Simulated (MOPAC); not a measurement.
Input file for MOPAC: AM1 on H2, a point of a bond scan (R = 0.744 Å).

```
AM1 1SCF PRECISE CHARGE=0 THREADS=1
H2

H     -0.00000000 1    -0.00000000 1    -0.37197904 1
H      0.00000000 1     0.00000000 1     0.37197904 1
```

Output:

```
*******************************************************************************
 **                                                                           **
 **                              MOPAC v23.2.5                                **
 **                                                                           **
 *******************************************************************************
 ** MOPAC's Digital Object Identifier: https://doi.org/10.5281/zenodo.6511958 **
 **                                                                           **
 ** Please cite the open-source release paper for use of this MOPAC version:  **
 ** J. E. Moussa and J. J. P. Stewart (2026)                                  **
 ** MOPAC: An open-source semiempirical molecular orbital program             **
 ** J. Open Source Softw., 11(119), 8025, https://doi.org/10.21105/joss.08025 **
 *******************************************************************************

                              AM1 CALCULATION RESULTS

 *******************************************************************************
 *  AM1        - The AM1 Hamiltonian to be used
 *
 *
 *
 *                 CHARGE ON SYSTEM = 0
 *
 *
 *
 *  PRECISE    - TIGHTER CRITERIA TO BE USED
 *  1SCF       - DO 1 SCF AND THEN STOP
 *  THREADS=1  - MULTI-THREADING NOT USED
 *  T=         - A TIME OF 172800.0 SECONDS REQUESTED
 *  DUMP=N     - RESTART FILE WRITTEN EVERY 7200.0 SECONDS REQUESTED
 *******************************************************************************
AM1 1SCF PRECISE CHARGE=0 THREADS=1
 H2

   ATOM   CHEMICAL          X               Y               Z
  NUMBER   SYMBOL      (ANGSTROMS)     (ANGSTROMS)     (ANGSTROMS)

     1       H         -0.00000000  *  -0.00000000  *  -0.37197904  *
     2       H          0.00000000  *   0.00000000  *   0.37197904  *



          CARTESIAN COORDINATES

    NO.       ATOM           X           Y           Z

     1         H         -0.0000     -0.0000     -0.3720
     2         H          0.0000      0.0000      0.3720

  H: (AM1): M.J.S. DEWAR ET AL, J. AM. CHEM. SOC. 107 3902-3909 (1985)

           Empirical Formula: H2  =     2 atoms



      MOLECULAR POINT GROUP   :   D*h


      RHF CALCULATION, NO. OF DOUBLY OCCUPIED LEVELS = 1


 -------------------------------------------------------------------------------
 AM1 1SCF PRECISE CHARGE=0 THREADS=1
 H2



     1SCF WAS SPECIFIED, SO BFGS WAS NOT USED
     SCF FIELD WAS ACHIEVED


                              AM1 CALCULATION
                                                       MOPAC v23.2.5 Linux




          FINAL HEAT OF FORMATION =         -3.50441 KCAL/MOL =     -14.66247 KJ/MOL


          COSMO AREA              =         27.23 SQUARE ANGSTROMS
          COSMO VOLUME            =         13.03 CUBIC ANGSTROMS

          IONIZATION POTENTIAL    =         14.507588 EV
          HOMO LUMO ENERGIES (EV) =        -14.508  4.563
          NO. OF FILLED LEVELS    =          1
          MOLECULAR WEIGHT        =          2.0158         POINT GROUP:  D*h

          MOLECULAR DIMENSIONS (Angstroms)

            Atom       Atom       Distance
            H     2    H     1     0.74396
            H     2    H     1     0.00000
            H     1    H     2     0.00000


          SCF CALCULATIONS        =          1





   ATOM   CHEMICAL          X               Y               Z
  NUMBER   SYMBOL      (ANGSTROMS)     (ANGSTROMS)     (ANGSTROMS)

     1       H         -0.00000000  *  -0.00000000  *  -0.37197904  *
     2       H          0.00000000  *   0.00000000  *   0.37197904  *

                             CARTESIAN COORDINATES

   1    H       -0.000000000    -0.000000000    -0.371979040
   2    H        0.000000000     0.000000000     0.371979040


           Empirical Formula: H2  =     2 atoms



      MOLECULAR POINT GROUP   :   D*h


                  EIGENVALUES
 -14.50759   4.56273


              NET ATOMIC CHARGES AND DIPOLE CONTRIBUTIONS

  ATOM NO.   TYPE          CHARGE      No. of ELECS.   s-Pop
    1          H          -0.000000        1.0000     1.00000
    2          H           0.000000        1.0000     1.00000
 DIPOLE           X         Y         Z       TOTAL
 POINT-CHG.     0.000     0.000     0.000     0.000
 HYBRID         0.000     0.000     0.000     0.000
 SUM            0.000     0.000     0.000     0.000


          ATOMIC ORBITAL ELECTRON POPULATIONS

     Atom    s
    1  H   1.00000
    2  H   1.00000

 **********************
 *                    *
 * JOB ENDED NORMALLY *
 *                    *
 **********************




 == MOPAC DONE ==
```

The run finished.

Cost: roughly 0.020 core-seconds.
